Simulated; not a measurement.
With DFT-PBE with PAW potentials, Si$_{2}$N$_{2}$O in the orthorhombic phase (Cmc2_1; Si on 8b, N on 8b, O on 4a) relaxes to a = 8.963 Å, b = 5.548 Å, c = 4.896 Å. Si has 4 nearest neighbours from 1.64 Å (tetrahedral); N has 3 nearest neighbours from 1.73 Å (trigonal planar); O has 2 nearest neighbours from 1.64 Å (bent). Against the elements it lies at -1.60 eV/atom, with no fitted shifts.

It is gapped at this level: 4.91 eV (direct). The valence maximum lies at Γ and the conduction minimum at Γ.

Measured, for comparison: gap (eV) 5.40 [optical gap; temperature not stated; as given in arXiv:2009.06932] against 4.91; ΔH_f (eV/atom) -1.96 [room temperature; 298 K; as given in McBride, Gordon, Reno, NASA TM-4513 (1993)] against -1.60. The calculation is for a static lattice.

The first step of the workflow began from a Materials Project structure, measured or hypothetical; the Crystallography Open Database files this formula in space group No. 36, but the cells were not matched. Its standing as an ambient phase is unchecked. The cell was relaxed with PBE under the symmetry of its start; whether a distortion lowers the energy is not shown. The references are the lowest solids computed at this level, not always the standard phases (solids in place of the gases).

Potentials: the earlier of the program's two PAW sets.
